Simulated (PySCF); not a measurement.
PySCF input (M06-L/def2-TZVPD):

```python
from pyscf import gto, scf, dft

mol = gto.M(
    atom='''
    C    -0.12186025   -1.69074357    0.02215318
    C     0.54218933   -0.56026688    0.01153545
    C    -0.07823455    0.72517373   -0.01044128
    H     0.10845327   -2.74335182    0.03814959
    H     1.63433789   -0.55645278    0.01934692
    N    -0.54219405    1.77926070   -0.02814008
    ''',
    basis='def2-tzvpd',
    charge=0,
    spin=1,
    verbose=4,
)

mf = dft.UKS(mol, xc='m06l').density_fit(auxbasis='def2-universal-jkfit')
mf.grids.level = 4
mf.conv_tol = 1e-9
mf.max_cycle = 100
mf.max_memory = 1500
mf.kernel()
if not mf.converged:
    mf = mf.newton()
    mf.kernel(mf.make_rdm1())
for _ in range(2):
    mo, _, stable, _ = mf.stability(return_status=True)
    if stable:
        break
    mf.kernel(mf.make_rdm1(mo, mf.mo_occ))
mf.analyze()
```

Output:

```
PySCF version 2.14.0

[INPUT] verbose = 4
[INPUT] num. atoms = 6
[INPUT] num. electrons = 27
[INPUT] charge = 0
[INPUT] spin (= nelec alpha-beta = 2S) = 1
[INPUT] symmetry False subgroup None
[INPUT] Mole.unit = angstrom
[INPUT] Symbol           X                Y                Z      unit          X                Y                Z       unit  Magmom
[INPUT]  1 C     -0.121860250000  -1.690743570000   0.022153180000 AA   -0.230282497971  -3.195042294169   0.041863442988 Bohr   0.0
[INPUT]  2 C      0.542189330000  -0.560266880000   0.011535450000 AA    1.024589341361  -1.058750959865   0.021798841224 Bohr   0.0
[INPUT]  3 C     -0.078234550000   0.725173730000  -0.010441280000 AA   -0.147841872979   1.370379742429  -0.019731159590 Bohr   0.0
[INPUT]  4 H      0.108453270000  -2.743351820000   0.038149590000 AA    0.204946977614  -5.184183603127   0.072092276864 Bohr   0.0
[INPUT]  5 H      1.634337890000  -0.556452780000   0.019346920000 AA    3.088451007100  -1.051543355453   0.036560380154 Bohr   0.0
[INPUT]  6 N     -0.542194050000   1.779260700000  -0.028140080000 AA   -1.024598260869   3.362315427202  -0.053177044323 Bohr   0.0

nuclear repulsion = 83.3963136708982
number of shells = 62
number of NR pGTOs = 230
number of NR cGTOs = 166
basis = def2-tzvpd
ecp = {}

******** <class 'pyscf.df.df_jk.DFUKS'> ********
method = DFUKS
initial guess = minao
damping factor = 0
level_shift factor = 0
DIIS = <class 'pyscf.scf.diis.CDIIS'>
diis_start_cycle = 1
diis_space = 8
diis_damp = 0
SCF conv_tol = 1e-09
SCF conv_tol_grad = None
SCF max_cycles = 100
direct_scf = False
number electrons alpha = 14  beta = 13
XC library pyscf.dft.libxc version 7.1.2
    S. Lehtola, C. Steigemann, M. J. T. Oliveira, and M. A. L. Marques,  SoftwareX 7, 1–5 (2018)
XC functionals = m06l
    Y. Zhao and D. G. Truhlar,  J. Chem. Phys. 125, 194101 (2006)
    Y. Zhao and D. G. Truhlar,  J. Chem. Phys. 125, 194101 (2006)
    Y. Zhao and D. G. Truhlar,  Theor. Chem. Acc. 120, 215 (2008)
radial grids:
    Treutler-Ahlrichs [JCP 102, 346 (1995); DOI:10.1063/1.469408] (M4) radial grids

becke partition: Becke, JCP 88, 2547 (1988); DOI:10.1063/1.454033
pruning grids: <function nwchem_prune>
grids dens level: 4
symmetrized grids: False
atomic radii adjust function: <function treutler_atomic_radii_adjust>
small_rho_cutoff = 0
Set gradient conv threshold to 3.16228e-05
tot grids = 145120
init E= -170.583008543136
  alpha nocc = 14  HOMO = -0.222894113889836  LUMO = -0.118517105064228
  beta  nocc = 13  HOMO = -0.325122361720084  LUMO = -0.222894113889836

WARN: HOMO -0.222894113889836 >= LUMO -0.222894113889836
[...]
  beta  nocc = 13  HOMO = -0.274799297498596  LUMO = -0.120452064039277
  HOMO = -0.253400313475  LUMO = -0.120452064039  gap/eV = 3.61771
Extra cycle  E= -170.185368963799  delta_E= 1.39e-10  |g|= 2.46e-05  |ddm|= 8.54e-05
converged SCF energy = -170.185368963799  <S^2> = 0.76739503  2S+1 = 2.01732
uhf_internal: lowest eigs of H = [0.18248975 0.20433255 0.31992959]
<class 'pyscf.df.df_jk.DFUKS'> wavefunction is stable in the internal stability analysis
**** SCF Summaries ****
Total Energy =                        -170.185368963799363
Nuclear Repulsion Energy =              83.396313670898181
One-electron Energy =                 -393.295911858726186
Two-electron Energy =                  139.714229224028628
Two-electron Coulomb Energy =          163.539433317357151
DFT Exchange-Correlation Energy =      -23.825204093328523
HOMO-LUMO gap [eV] =                     3.617706136085625
**** MO energy ****
                             alpha | beta                alpha | beta
MO #1   energy= -14.1739746773393  | -14.174531390219   occ= 1 | 1
MO #2   energy= -10.1187621599922  | -10.1167964289624  occ= 1 | 1
MO #3   energy= -10.1153669661941  | -10.1026449252934  occ= 1 | 1
MO #4   energy= -10.0932073011128  | -10.0921674981828  occ= 1 | 1
MO #5   energy= -0.874208099442313 | -0.874869166821483 occ= 1 | 1
MO #6   energy= -0.792873721647553 | -0.779286013146418 occ= 1 | 1
MO #7   energy= -0.628882372843776 | -0.602279706594558 occ= 1 | 1
MO #8   energy= -0.494685680719537 | -0.477006706457214 occ= 1 | 1
MO #9   energy= -0.478443084815496 | -0.464203689168493 occ= 1 | 1
MO #10  energy= -0.361837374592987 | -0.361261632073511 occ= 1 | 1
MO #11  energy= -0.333179909506249 | -0.333000692127575 occ= 1 | 1
MO #12  energy= -0.318242780002381 | -0.317053366107326 occ= 1 | 1
MO #13  energy= -0.284047610948664 | -0.274799297498596 occ= 1 | 1
MO #14  energy= -0.253400313475254 | -0.120452064039277 occ= 1 | 0
MO #15  energy= -0.092512307285709 | -0.080642144157629 occ= 0 | 0
MO #16  energy= -0.0133687897727869 | -0.00948484052471343 occ= 0 | 0
MO #17  energy= 0.0167503476080932 | 0.0235508103128349 occ= 0 | 0
MO #18  energy= 0.0228171998743945 | 0.0329919205020251 occ= 0 | 0
MO #19  energy= 0.0429133783764609 | 0.0545692613111532 occ= 0 | 0
MO #20  energy= 0.0699331544143614 | 0.0692128008040261 occ= 0 | 0
MO #21  energy= 0.0876830855194188 | 0.0918394667287298 occ= 0 | 0
MO #22  energy= 0.115633514962378  | 0.117795534012572  occ= 0 | 0
MO #23  energy= 0.121097249776292  | 0.134561416905605  occ= 0 | 0
MO #24  energy= 0.133085657350889  | 0.141158143763279  occ= 0 | 0
MO #25  energy= 0.15181792017628   | 0.156807278173553  occ= 0 | 0
MO #26  energy= 0.170229539890647  | 0.169557701281056  occ= 0 | 0
MO #27  energy= 0.170598123867935  | 0.175441201726158  occ= 0 | 0
MO #28  energy= 0.186919748832145  | 0.19021820800636   occ= 0 | 0
MO #29  energy= 0.192540906386182  | 0.199754612592363  occ= 0 | 0
MO #30  energy= 0.197733671648231  | 0.202830663971652  occ= 0 | 0
MO #31  energy= 0.212611736411612  | 0.21813625185843   occ= 0 | 0
MO #32  energy= 0.22859308643915   | 0.225937738256765  occ= 0 | 0
MO #33  energy= 0.23138685134659   | 0.226561400785539  occ= 0 | 0
MO #34  energy= 0.255338451800703  | 0.255490350485748  occ= 0 | 0
MO #35  energy= 0.256031960071064  | 0.263597840358892  occ= 0 | 0
MO #36  energy= 0.267859411361482  | 0.274893909694853  occ= 0 | 0
MO #37  energy= 0.273375783139464  | 0.28402134904918   occ= 0 | 0
MO #38  energy= 0.302070138644015  | 0.304658042683965  occ= 0 | 0
MO #39  energy= 0.32444583344186   | 0.322769862531071  occ= 0 | 0
MO #40  energy= 0.32801699912307   | 0.326449351650915  occ= 0 | 0
MO #41  energy= 0.344017681520882  | 0.345518260047257  occ= 0 | 0
MO #42  energy= 0.362035916673698  | 0.380143619648681  occ= 0 | 0
MO #43  energy= 0.370690424044746  | 0.388898554956896  occ= 0 | 0
MO #44  energy= 0.388300510348747  | 0.389613219808807  occ= 0 | 0
MO #45  energy= 0.398161666328762  | 0.402683210930521  occ= 0 | 0
MO #46  energy= 0.400966570741027  | 0.405932661705904  occ= 0 | 0
MO #47  energy= 0.427577080208292  | 0.432451433181855  occ= 0 | 0
MO #48  energy= 0.435544495597959  | 0.44321934581987   occ= 0 | 0
MO #49  energy= 0.451730865661613  | 0.456896774359264  occ= 0 | 0
MO #50  energy= 0.47153644790878   | 0.482600156503136  occ= 0 | 0
MO #51  energy= 0.481030229368044  | 0.482706600916103  occ= 0 | 0
MO #52  energy= 0.509821884218319  | 0.511988368314845  occ= 0 | 0
MO #53  energy= 0.514859822669834  | 0.521276221394738  occ= 0 | 0
MO #54  energy= 0.52283085117695   | 0.533522023890783  occ= 0 | 0
MO #55  energy= 0.538913427788078  | 0.537881721228251  occ= 0 | 0
MO #56  energy= 0.540036602811687  | 0.556472080257639  occ= 0 | 0
MO #57  energy= 0.565564072385388  | 0.562979492370831  occ= 0 | 0
MO #58  energy= 0.572774147474123  | 0.579504557188464  occ= 0 | 0
MO #59  energy= 0.598208639359652  | 0.604213082537028  occ= 0 | 0
MO #60  energy= 0.613194315295461  | 0.625235489647234  occ= 0 | 0
MO #61  energy= 0.621155027112751  | 0.626989422039973  occ= 0 | 0
MO #62  energy= 0.662159000552055  | 0.659306668981248  occ= 0 | 0
MO #63  energy= 0.676170842574498  | 0.676033441327128  occ= 0 | 0
MO #64  energy= 0.699529261734486  | 0.698660894685691  occ= 0 | 0
MO #65  energy= 0.700316386958228  | 0.699870523804878  occ= 0 | 0
MO #66  energy= 0.705906876452366  | 0.714374146570257  occ= 0 | 0
MO #67  energy= 0.736965942091659  | 0.735682244958537  occ= 0 | 0
MO #68  energy= 0.77603189213973   | 0.782388803026716  occ= 0 | 0
MO #69  energy= 0.803311842646598  | 0.815494933587341  occ= 0 | 0
MO #70  energy= 0.81860258024407   | 0.820118534815416  occ= 0 | 0
MO #71  energy= 0.863813775099696  | 0.871765832184464  occ= 0 | 0
MO #72  energy= 0.874363359522859  | 0.876475033088199  occ= 0 | 0
MO #73  energy= 0.890934527012947  | 0.895737779002164  occ= 0 | 0
MO #74  energy= 0.932606634011965  | 0.932992999070901  occ= 0 | 0
MO #75  energy= 0.959909254365316  | 0.968144735725409  occ= 0 | 0
MO #76  energy= 0.975956552747704  | 0.976179426775876  occ= 0 | 0
MO #77  energy= 1.03533029893008   | 1.05649571048567   occ= 0 | 0
MO #78  energy= 1.11202213652581   | 1.11526071105508   occ= 0 | 0
MO #79  energy= 1.14481173640435   | 1.1492841087904    occ= 0 | 0
MO #80  energy= 1.22215113643497   | 1.22857742704584   occ= 0 | 0
MO #81  energy= 1.31296868819893   | 1.31440798126658   occ= 0 | 0
MO #82  energy= 1.3130208622783    | 1.31622221206751   occ= 0 | 0
MO #83  energy= 1.35692579154232   | 1.35696292951756   occ= 0 | 0
MO #84  energy= 1.46067345203642   | 1.46415629232561   occ= 0 | 0
MO #85  energy= 1.46406979387476   | 1.46747618188912   occ= 0 | 0
MO #86  energy= 1.49906018493535   | 1.50582514222495   occ= 0 | 0
MO #87  energy= 1.5067144845636    | 1.51117136195396   occ= 0 | 0
MO #88  energy= 1.53319233997039   | 1.53382222911824   occ= 0 | 0
MO #89  energy= 1.63753506778779   | 1.63913760018999   occ= 0 | 0
MO #90  energy= 1.72360409448317   | 1.72819437364098   occ= 0 | 0
MO #91  energy= 1.73805458180749   | 1.73878013185379   occ= 0 | 0
MO #92  energy= 1.76229376538571   | 1.76148407163871   occ= 0 | 0
MO #93  energy= 1.78470545301065   | 1.80650103512542   occ= 0 | 0
MO #94  energy= 1.80171510293424   | 1.80990782489494   occ= 0 | 0
MO #95  energy= 1.83004373452932   | 1.83648478293565   occ= 0 | 0
MO #96  energy= 1.83687719492073   | 1.84587605097688   occ= 0 | 0
MO #97  energy= 1.85890584983193   | 1.86174414163925   occ= 0 | 0
MO #98  energy= 1.94661655164382   | 1.94878961660965   occ= 0 | 0
MO #99  energy= 1.96505306427861   | 1.9683277331019    occ= 0 | 0
MO #100 energy= 2.03669772033586   | 2.04216370758548   occ= 0 | 0
MO #101 energy= 2.07072100141598   | 2.07490011451977   occ= 0 | 0
MO #102 energy= 2.09529929987467   | 2.0875279133615    occ= 0 | 0
MO #103 energy= 2.21628708144418   | 2.21611581230736   occ= 0 | 0
MO #104 energy= 2.32246802352174   | 2.31809072214752   occ= 0 | 0
[...]
```

It need not be the lowest isomer of its formula.
